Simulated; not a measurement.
**H3O+ with COS: structure and interaction energy**

Aim: relax the pair, then compute its interaction energy with counterpoise at many levels, up to CCSD(T).

Computed with an electronic-structure code, Gaussian basis. Level: PBE0-D4 structure, single points in def2-TZVPPD.

Levels: PBE-D4, revPBE-D4, BLYP-D4, r2SCAN-D4, B97M-V, PBE0-D4, B3LYP-D4, HSE06-D4, wB97X-V, wB97M-V, B2PLYP, Hartree-Fock, MP2, CCSD, CCSD(T). The reference is CCSD(T) extrapolated to the basis limit.

Cores are frozen in the correlated methods. B3LYP uses VWN-RPA correlation. B2PLYP carries no dispersion term here.

176 further runs of the same task are left out: 176 set aside as unsound or not needed. Runs told in other sessions of the task aren't counted.

## Step 1: The starting structure

The pair, from a GFN2-xTB docking trial: 7 atoms, charge 1, spin multiplicity 1.

Atoms are counted from 1 here; the program's logs count them from 0.

Bond lengths: O1–H2 0.977 Å, O1–H3 1.049 Å, O1–H4 0.977 Å, O5–C6 1.182 Å, C6–S7 1.522 Å. Angles: H2–O1–H3 111.6°, H2–O1–H4 110.6°, H3–O1–H4 110.7°, O5–C6–S7 179.1°.

Geometry (Å):

```xyz
7
charge 1, multiplicity 1
O    -0.0614    0.2097   -1.6101
H     0.4317   -0.4690   -2.1115
H    -0.0395    0.0188   -0.5791
H    -0.9827    0.2719   -1.9304
O    -0.0413   -0.3304    0.8486
C     0.2009   -0.0353    1.9673
S     0.4924    0.3342    3.4152
```

Atoms 1 to 4 are fragment A (H3O+), the rest fragment B (COS).

## Step 2: A first relaxation in a small basis

The input, pre/in.yaml:

```yaml
crystal:
  periodic: [false, false, false]
  atoms:
    - {symbol: O, position_ang: [-0.061400, 0.209700, -1.610100]}
    - {symbol: H, position_ang: [0.431700, -0.469000, -2.111500]}
    - {symbol: H, position_ang: [-0.039500, 0.018800, -0.579100]}
    - {symbol: H, position_ang: [-0.982700, 0.271900, -1.930400]}
    - {symbol: O, position_ang: [-0.041300, -0.330400, 0.848600]}
    - {symbol: C, position_ang: [0.200900, -0.035300, 1.967300]}
    - {symbol: S, position_ang: [0.492400, 0.334200, 3.415200]}
basis:
  gaussian: {orbitals: def2-SVP}
total_charge: 1
hamiltonian: {xc: pbe, dispersion: d4}
relax: {f_tol: 0.03, max_steps: 250}
```

On the command line:

```bash
> dft run in.yaml --threads 4 --pin off --events-out ev --progress --plain --max-ram 9574MiB
```

What it wrote, shortened:

```text
Functional definition: PBE
  name "PBE"
  cite "Perdew, Burke & Ernzerhof, Phys. Rev. Lett. 77, 3865 (1996) doi:10.1103/PhysRevLett.77.3865"
  parent pbe
[...]
823 factors; their error is unknown
[...]
mean field -15990.50059283 eV, -587.6400580359 hartree, gradient 7.8e-5 eV, S^2 0.000000; 0 other end points of the search recorded, 0 dependent functions left out
[...]
reference -15990.50061669 eV, -587.6400589126 hartree; 20, 20 occupied and 55, 55 virtual orbitals, 823 factors
relax step   1: F+E_penalty+E_count = -15990.57728401 eV  Δ(F+E_penalty+E_count) = +0.000e0 eV  max|allowed force component| = 1.544e0 eV/Å  Δτ_max = 0.0000 Å  (25 SCF iters, accepted)
[...]
Total energy: -15990.62044235 eV, -587.6444624246 hartree
Atom 0 at    -0.060742     0.211084    -1.584002 Å, force    -0.002747    -0.005777    -0.007993 eV/Å
Atom 1 at     0.455181    -0.447328    -2.105074 Å, force     0.000266     0.003514     0.000925 eV/Å
Atom 2 at    -0.061758    -0.014721    -0.537376 Å, force     0.002530     0.004113     0.006293 eV/Å
Atom 3 at    -0.973204     0.274868    -1.950713 Å, force     0.001812     0.002001    -0.000032 eV/Å
Atom 4 at    -0.078336    -0.340197     0.822350 Å, force    -0.004417    -0.007409    -0.000710 eV/Å
Atom 5 at     0.192362    -0.027023     1.945735 Å, force     0.001768     0.002146     0.000057 eV/Å
Atom 6 at     0.526597     0.343216     3.409079 Å, force     0.000786     0.001413     0.001459 eV/Å
Dipole moment:    -0.257745    -0.147800    -1.720909 e Å
```

Wall time 3.7 s (4 threads of Arm Neoverse V1, shared host).

Along the way:

```
step  energy from step 1 (eV)  largest force component (eV/Å)
   1                   0.0000                          1.5436
   2                  -0.0326                          0.5990
   3                  -0.0407                          0.1806
   4                  -0.0426                          0.1327
   5                  -0.0428                          0.0756
   6                  -0.0431                          0.0080
```

Distances of close pairs at the start and the end, largest changes first:

```csv
bond,before (Å),after (Å),change (Å)
C6–S7,1.522,1.546,+0.024
O1–H3,1.049,1.071,+0.022
O5–C6,1.182,1.197,+0.015
O1–H2,0.977,0.985,+0.008
O1–H4,0.977,0.985,+0.008
```

## Step 3: Relaxation at PBE0-D4

The input, relax/in.yaml:

```yaml
crystal:
  periodic: [false, false, false]
  atoms:
    - {symbol: O, position_ang: [-0.060742, 0.211084, -1.584002]}
    - {symbol: H, position_ang: [0.455181, -0.447328, -2.105074]}
    - {symbol: H, position_ang: [-0.061758, -0.014721, -0.537376]}
    - {symbol: H, position_ang: [-0.973204, 0.274868, -1.950713]}
    - {symbol: O, position_ang: [-0.078336, -0.340197, 0.822350]}
    - {symbol: C, position_ang: [0.192362, -0.027023, 1.945735]}
    - {symbol: S, position_ang: [0.526597, 0.343216, 3.409079]}
basis:
  gaussian: {orbitals: def2-TZVP}
total_charge: 1
hamiltonian: {xc: pbe0, dispersion: d4}
relax: {f_tol: 0.005, max_steps: 200}
```

On the command line:

```bash
> dft run in.yaml --threads 4 --pin off --events-out ev --progress --plain --max-ram 9574MiB
```

What it wrote, shortened:

```text
Functional definition: PBE0
  name "PBE0"
  cite "Adamo & Barone, J. Chem. Phys. 110, 6158 (1999) doi:10.1063/1.478522"
[... 2 set-up lines as earlier in the session ...]
[...]
885 factors; their error is unknown
[...]
mean field -16000.90737877 eV, -588.0225003653 hartree, gradient 1.7e-5 eV, S^2 0.000000; 0 other end points of the search recorded, 0 dependent functions left out
[...]
Atom 3 at    -0.949385     0.307869    -1.932329 Å, force     0.000514    -0.000270     0.000205 eV/Å
Atom 4 at    -0.115172    -0.406859     0.836341 Å, force     0.001069     0.002041     0.001943 eV/Å
Atom 5 at     0.180421    -0.043936     1.919512 Å, force    -0.000495    -0.001751     0.002169 eV/Å
Atom 6 at     0.548385     0.394259     3.332064 Å, force    -0.000551    -0.000221    -0.003713 eV/Å
Dipole moment:    -0.226592    -0.096741    -1.687030 e Å
```

Run time: 12 s. Hardware: 4 threads of Arm Neoverse V1, shared host.

Along the way:

| step | energy from step 1 (eV) | largest force component (eV/Å) |
| --- | --- | --- |
| 1 | 0.0000 | 1.5618 |
| 2 | -0.0398 | 0.5251 |
| 3 | -0.0456 | 0.0894 |
| 4 | -0.0465 | 0.0589 |
| 5 | -0.0471 | 0.0676 |
| 6 | -0.0474 | 0.0072 |
| 7 | -0.0474 | 0.0030 |
| 8 | -0.0474 | 0.0048 |

Close pairs (by a distance rule), those that changed most:

```
 bond  before (Å)  after (Å)  change (Å)
C6–S7       1.546      1.524      -0.022
O1–H3       1.071      1.051      -0.019
O5–C6       1.197      1.180      -0.017
O1–H2       0.985      0.972      -0.014
O1–H4       0.985      0.972      -0.014
```

The shortest distance between the fragments is H3–O5, 1.41 Å.

Counterpoise needs three runs a level at this geometry: the pair (ab), and each fragment in the basis of the whole pair, with ghost atoms in place of the other (a, b).

## Step 4: PBE-D4/def2-TZVPPD

The input, ab/in.yaml:

```yaml
crystal:
  periodic: [false, false, false]
  atoms:
    - {symbol: O, position_ang: [-0.063669, 0.198400, -1.548047]}
    - {symbol: H, position_ang: [0.475944, -0.407404, -2.082812]}
    - {symbol: H, position_ang: [-0.076425, -0.042430, -0.524730]}
    - {symbol: H, position_ang: [-0.949385, 0.307869, -1.932329]}
    - {symbol: O, position_ang: [-0.115172, -0.406859, 0.836341]}
    - {symbol: C, position_ang: [0.180421, -0.043936, 1.919512]}
    - {symbol: S, position_ang: [0.548385, 0.394259, 3.332064]}
basis:
  gaussian: {orbitals: "def2-TZVPPD.json"}
total_charge: 1
hamiltonian: {xc: pbe, dispersion: d4}
```

The input, a/in.yaml:

```yaml
crystal:
  periodic: [false, false, false]
  atoms:
    - {symbol: O, position_ang: [-0.063669, 0.198400, -1.548047]}
    - {symbol: H, position_ang: [0.475944, -0.407404, -2.082812]}
    - {symbol: H, position_ang: [-0.076425, -0.042430, -0.524730]}
    - {symbol: H, position_ang: [-0.949385, 0.307869, -1.932329]}
basis:
  gaussian:
    orbitals: "def2-TZVPPD.json"
    ghost_atoms:
      - {symbol: O, position_ang: [-0.115172, -0.406859, 0.836341]}
      - {symbol: C, position_ang: [0.180421, -0.043936, 1.919512]}
      - {symbol: S, position_ang: [0.548385, 0.394259, 3.332064]}
total_charge: 1
hamiltonian: {xc: pbe, dispersion: d4}
```

The input, b/in.yaml:

```yaml
crystal:
  periodic: [false, false, false]
  atoms:
    - {symbol: O, position_ang: [-0.115172, -0.406859, 0.836341]}
    - {symbol: C, position_ang: [0.180421, -0.043936, 1.919512]}
    - {symbol: S, position_ang: [0.548385, 0.394259, 3.332064]}
basis:
  gaussian:
    orbitals: "def2-TZVPPD.json"
    ghost_atoms:
      - {symbol: O, position_ang: [-0.063669, 0.198400, -1.548047]}
      - {symbol: H, position_ang: [0.475944, -0.407404, -2.082812]}
      - {symbol: H, position_ang: [-0.076425, -0.042430, -0.524730]}
      - {symbol: H, position_ang: [-0.949385, 0.307869, -1.932329]}
hamiltonian: {xc: pbe, dispersion: d4}
```

The basis file named in the input lies beside it (Basis Set Exchange, JSON).

The same command starts each run, in its folder.

On the command line:

```bash
> dft run in.yaml --threads 4 --pin off --events-out ev --progress --plain --max-ram 9574MiB
```

Output in ab, shortened:

```text
[... 4 set-up lines as earlier in the session ...]
[...]
1037 factors; their error is unknown
[...]
mean field -16000.51238417 eV, -588.0079845813 hartree, gradient 7.1e-5 eV, S^2 0.000000; 0 other end points of the search recorded, 0 dependent functions left out
reference -16000.51243669 eV, -588.0079865115 hartree; 20, 20 occupied and 199, 199 virtual orbitals, 1037 factors
Total energy: -16000.59050442 eV, -588.0108554475 hartree
```

Output in a, shortened:

```text
[... 4 set-up lines as earlier in the session ...]
[...]
1014 factors; their error is unknown
[...]
mean field -2085.81658038 eV, -76.6523455117 hartree, gradient 8.4e-6 eV, S^2 0.000000; 0 other end points of the search recorded, 0 dependent functions left out
reference -2085.81660571 eV, -76.6523464427 hartree; 5, 5 occupied and 214, 214 virtual orbitals, 1014 factors
Total energy: -2085.82208189 eV, -76.6525476886 hartree
```

b printed, shortened:

```text
[... 4 set-up lines as earlier in the session ...]
[...]
1014 factors; their error is unknown
[...]
mean field -13913.64446280 eV, -511.3170030010 hartree, gradient 6.1e-5 eV, S^2 0.000000; 0 other end points of the search recorded, 0 dependent functions left out
reference -13913.64451486 eV, -511.3170049142 hartree; 15, 15 occupied and 204, 204 virtual orbitals, 1014 factors
Total energy: -13913.69178673 eV, -511.3187421234 hartree
```

They took 1.3 s (ab), 0.9 s (a), 1.2 s (b) on 4 threads of Arm Neoverse V1, shared host.

Interaction energy, ab − a − b: -103.88 kJ/mol.

## Step 5: r2SCAN-D4/def2-TZVPPD

The same edit goes into each in.yaml of step 4 (ab, a, b):

```diff
-hamiltonian: {xc: pbe, dispersion: d4}
+hamiltonian: {xc: r2scan, dispersion: d4}
```

One command serves all of them, each in its own folder.

On the command line:

```bash
> dft run in.yaml --threads 4 --pin off --events-out ev --progress --plain --max-ram 9574MiB
```

Log of ab, shortened:

```text
Functional definition: r2SCAN
  name "r2SCAN"
  cite "Furness, Kaplan, Ning, Perdew & Sun, J. Phys. Chem. Lett. 11, 8208 (2020) doi:10.1021/acs.jpclett.0c02405"
  cite "Furness, Kaplan, Ning, Perdew & Sun, J. Phys. Chem. Lett. 11, 9248 (2020) doi:10.1021/acs.jpclett.0c03077"
  parent r2scan
[...]
1037 factors; their error is unknown
[...]
mean field -16007.23454898 eV, -588.2550195819 hartree, gradient 4.7e-5 eV, S^2 0.000000; 0 other end points of the search recorded, 0 dependent functions left out
reference -16007.23456587 eV, -588.2550202024 hartree; 20, 20 occupied and 199, 199 virtual orbitals, 1037 factors
Total energy: -16007.25472671 eV, -588.2557610997 hartree
```

a printed, shortened:

```text
[... 5 set-up lines as earlier in the session ...]
[...]
1014 factors; their error is unknown
[...]
mean field -2087.01625751 eV, -76.6964328330 hartree, gradient 4.0e-5 eV, S^2 0.000000; 0 other end points of the search recorded, 0 dependent functions left out
reference -2087.01626565 eV, -76.6964331323 hartree; 5, 5 occupied and 214, 214 virtual orbitals, 1014 factors
Total energy: -2087.01757968 eV, -76.6964814219 hartree
```

Log of b, shortened:

```text
[... 5 set-up lines as earlier in the session ...]
[...]
1014 factors; their error is unknown
[...]
mean field -13919.17305462 eV, -511.5201750029 hartree, gradient 4.0e-5 eV, S^2 0.000000; 0 other end points of the search recorded, 0 dependent functions left out
reference -13919.17307170 eV, -511.5201756306 hartree; 15, 15 occupied and 204, 204 virtual orbitals, 1014 factors
Total energy: -13919.18323980 eV, -511.5205493014 hartree
```

Times: 2.6 s (ab), 1.6 s (a), 2.4 s (b) on 4 threads of Arm Neoverse V1, shared host.

E(ab) − E(a) − E(b) = -101.69 kJ/mol.

## Step 6: PBE0-D4/def2-TZVPPD

Edit ab/in.yaml of step 5 so:

```diff
@@ -13,2 +13,3 @@
 total_charge: 1
-hamiltonian: {xc: r2scan, dispersion: d4}
+hamiltonian: {xc: pbe0, dispersion: d4}
+output: {orbitals: {seedname: orbitals}}
```

Edit a/in.yaml of step 5 so:

```diff
@@ -15,2 +15,2 @@
 total_charge: 1
-hamiltonian: {xc: r2scan, dispersion: d4}
+hamiltonian: {xc: pbe0, dispersion: d4}
```

Edit b/in.yaml of step 5 so:

```diff
@@ -14,2 +14,2 @@
       - {symbol: H, position_ang: [-0.949385, 0.307869, -1.932329]}
-hamiltonian: {xc: r2scan, dispersion: d4}
+hamiltonian: {xc: pbe0, dispersion: d4}
```

Each run has its own folder and the same command.

On the command line:

```bash
> dft run in.yaml --threads 4 --pin off --events-out ev --progress --plain --max-ram 9574MiB
```

Log of ab, shortened:

```text
[... 5 set-up lines as earlier in the session ...]
[...]
1075 factors; their error is unknown
[...]
mean field -16001.09215586 eV, -588.0292907981 hartree, gradient 7.9e-5 eV, S^2 0.000000; 0 other end points of the search recorded, 0 dependent functions left out
reference -16001.09219314 eV, -588.0292921681 hartree; 20, 20 occupied and 199, 199 virtual orbitals, 1075 factors
Total energy: -16001.15797682 eV, -588.0317096738 hartree
```

Output in a, shortened:

```text
[... 5 set-up lines as earlier in the session ...]
[...]
1014 factors; their error is unknown
[...]
mean field -2085.87772254 eV, -76.6545924447 hartree, gradient 6.3e-6 eV, S^2 0.000000; 0 other end points of the search recorded, 0 dependent functions left out
reference -2085.87774040 eV, -76.6545931011 hartree; 5, 5 occupied and 214, 214 virtual orbitals, 1014 factors
Total energy: -2085.88212385 eV, -76.6547541897 hartree
```

Log of b, shortened:

```text
[... 5 set-up lines as earlier in the session ...]
[...]
1052 factors; their error is unknown
[...]
mean field -13914.15896447 eV, -511.3359105885 hartree, gradient 1.6e-5 eV, S^2 0.000000; 0 other end points of the search recorded, 0 dependent functions left out
reference -13914.15900121 eV, -511.3359119388 hartree; 15, 15 occupied and 204, 204 virtual orbitals, 1052 factors
Total energy: -13914.19802037 eV, -511.3373458665 hartree
```

Wall times: 1.6 s (ab), 1 s (a), 1.4 s (b) on 4 threads of Arm Neoverse V1, shared host.

Interaction energy, ab − a − b: -104.00 kJ/mol.

Fields of ab:

Orbitals, density, ELF and potential are computed afterwards from the orbital file.

Frontier orbitals at PBE0-D4/def2-TZVPPD, with the share of their density that lies nearest to each atom:

```csv
orbital,energy (eV),lies on
HOMO-1,-13.38,S7 64 %; O5 18 %; C6 16 %
HOMO,-13.32,S7 65 %; O5 19 %; C6 15 %
LUMO,-5.85,C6 33 %; S7 29 %; O5 10 %
```

ELF in a plane through or near 5 of the atoms.

Ten even steps from '0' (0.00) to '9' (0.99):
```
0000000000000000000000000000
0000000000000000000000000000
0000000000000000000000000000
0000000000000000000000000000
0000133210000000001000000000
0001465420000000036410000000
0014788653123200279930000000
0016898776445401489940000000
0027875686567615689820000000
0037833373278859847410000000
0037833373377859857410000000
0026884686567615689820000000
0016898776445401489940000000
0014788653123200279930000000
0001455421000000036400000000
0000133210000000001000000000
0000000000000000000000000000
0000000000000000000000000000
0000000000000000000000000000
0000000000000000000000000000
```
The map spans 12.0 Å across and 6.8 Å up, centred on the molecule. Atoms in the plane (x, y in Å): O1 (1.5, 0.0), H2 (2.0, 0.8), H3 (0.5, 0.0), H4 (2.0, -0.8), C6 (-1.9, 0.0).

On the surface of density 0.002 e/bohr³ the electrostatic potential runs from 3.79 V near S7 to 8.68 V near H2.

## Step 7: B3LYP-D4/def2-TZVPPD

Edit ab/in.yaml of step 6 so:

```diff
@@ -13,3 +13,2 @@
 total_charge: 1
-hamiltonian: {xc: pbe0, dispersion: d4}
-output: {orbitals: {seedname: orbitals}}
+hamiltonian: {xc: {name: B3LYP}, dispersion: d4}
```

Edit a/in.yaml of step 6 so:

```diff
@@ -15,2 +15,2 @@
 total_charge: 1
-hamiltonian: {xc: pbe0, dispersion: d4}
+hamiltonian: {xc: {name: B3LYP}, dispersion: d4}
```

Edit b/in.yaml of step 6 so:

```diff
@@ -14,2 +14,2 @@
       - {symbol: H, position_ang: [-0.949385, 0.307869, -1.932329]}
-hamiltonian: {xc: pbe0, dispersion: d4}
+hamiltonian: {xc: {name: B3LYP}, dispersion: d4}
```

The same command starts each run, in its folder.

On the command line:

```bash
> dft run in.yaml --threads 4 --pin off --events-out ev --progress --plain --max-ram 9574MiB
```

ab printed, shortened:

```text
Functional definition: B3LYP
  name "B3LYP"
  cite "Stephens, Devlin, Chabalowski & Frisch, J. Phys. Chem. 98, 11623 (1994) doi:10.1021/j100096a001"
  cite "Becke, Phys. Rev. A 38, 3098 (1988) doi:10.1103/PhysRevA.38.3098"
  cite "Lee, Yang & Parr, Phys. Rev. B 37, 785 (1988) doi:10.1103/PhysRevB.37.785"
  cite "Vosko, Wilk & Nusair, Can. J. Phys. 58, 1200 (1980) doi:10.1139/p80-159"
[...]
1063 factors; their error is unknown
[...]
mean field -16011.03490739 eV, -588.3946801775 hartree, gradient 1.9e-5 eV, S^2 0.000000; 0 other end points of the search recorded, 0 dependent functions left out
reference -16011.03517402 eV, -588.3946899759 hartree; 20, 20 occupied and 199, 199 virtual orbitals, 1063 factors
Total energy: -16011.16007695 eV, -588.3992800738 hartree
```

Log of a, shortened:

```text
[... 6 set-up lines as earlier in the session ...]
[...]
1014 factors; their error is unknown
[...]
mean field -2088.15117185 eV, -76.7381401657 hartree, gradient 2.4e-5 eV, S^2 0.000000; 0 other end points of the search recorded, 0 dependent functions left out
reference -2088.15131140 eV, -76.7381452943 hartree; 5, 5 occupied and 214, 214 virtual orbitals, 1014 factors
Total energy: -2088.15998336 eV, -76.7384639827 hartree
```

Output in b, shortened:

```text
[... 6 set-up lines as earlier in the session ...]
[...]
1040 factors; their error is unknown
[...]
mean field -13921.83821770 eV, -511.6181179394 hartree, gradient 1.3e-5 eV, S^2 0.000000; 0 other end points of the search recorded, 0 dependent functions left out
reference -13921.83845130 eV, -511.6181265242 hartree; 15, 15 occupied and 204, 204 virtual orbitals, 1040 factors
Total energy: -13921.91643808 eV, -511.6209924855 hartree
```

They took 1.9 s (ab), 1.1 s (a), 1.6 s (b) on 4 threads of Arm Neoverse V1, shared host.

E(ab) − E(a) − E(b) = -104.56 kJ/mol.

## Step 8: wB97X-V/def2-TZVPPD

Each input of step 7 (ab, a, b) changes in the same lines:

```diff
-hamiltonian: {xc: {name: B3LYP}, dispersion: d4}
+hamiltonian: {xc: {name: wB97X-V}}
```

Each run has its own folder and the same command.

On the command line:

```bash
> dft run in.yaml --threads 4 --pin off --events-out ev --progress --plain --max-ram 9574MiB
```

Output in ab, shortened:

```text
Functional definition: wB97X-V
  name "wB97X-V"
  cite "Mardirossian & Head-Gordon, Phys. Chem. Chem. Phys. 16, 9904 (2014) doi:10.1039/C3CP54374A"
  cite "Becke, J. Chem. Phys. 107, 8554 (1997) doi:10.1063/1.475007"
  cite "Vydrov & Van Voorhis, J. Chem. Phys. 133, 244103 (2010) doi:10.1063/1.3521275"
[...]
      + integral(e_c_pw_opposite_spin*poly(b97_u_opposite, cos0, cos1)) + vv10(b, c)
1058 factors; their error is unknown
286 factors; integrals over basis functions are off by at most 8.9e-5 eV
[...]
mean field -16006.86161290 eV, -588.2413144334 hartree, gradient 3.0e-5 eV, S^2 0.000000; 0 other end points of the search recorded, 0 dependent functions left out
reference -16006.86161051 eV, -588.2413143456 hartree; 20, 20 occupied and 199, 199 virtual orbitals, 1058 factors
Total energy: -16006.86161051 eV, -588.2413143456 hartree
```

Output in a, shortened:

```text
[... 5 set-up lines as earlier in the session ...]
[...]
      + integral(e_c_pw_opposite_spin*poly(b97_u_opposite, cos0, cos1)) + vv10(b, c)
1014 factors; their error is unknown
280 factors; integrals over basis functions are off by at most 8.9e-5 eV
[...]
mean field -2087.32216757 eV, -76.7076748204 hartree, gradient 4.9e-5 eV, S^2 0.000000; 0 other end points of the search recorded, 0 dependent functions left out
reference -2087.32216639 eV, -76.7076747770 hartree; 5, 5 occupied and 214, 214 virtual orbitals, 1014 factors
Total energy: -2087.32216639 eV, -76.7076747770 hartree
```

Output in b, shortened:

```text
[... 5 set-up lines as earlier in the session ...]
[...]
      + integral(e_c_pw_opposite_spin*poly(b97_u_opposite, cos0, cos1)) + vv10(b, c)
1035 factors; their error is unknown
286 factors; integrals over basis functions are off by at most 9.0e-5 eV
[...]
mean field -13918.52269540 eV, -511.4962747423 hartree, gradient 1.0e-5 eV, S^2 0.000000; 0 other end points of the search recorded, 0 dependent functions left out
reference -13918.52269307 eV, -511.4962746568 hartree; 15, 15 occupied and 204, 204 virtual orbitals, 1035 factors
Total energy: -13918.52269307 eV, -511.4962746568 hartree
```

Times: 4.7 s (ab), 2.9 s (a), 3.9 s (b) on 4 threads of Arm Neoverse V1, shared host; peak memory 0.61 GiB.

Interaction energy, ab − a − b: -98.10 kJ/mol.

(Part 1 of 4 ends here.)
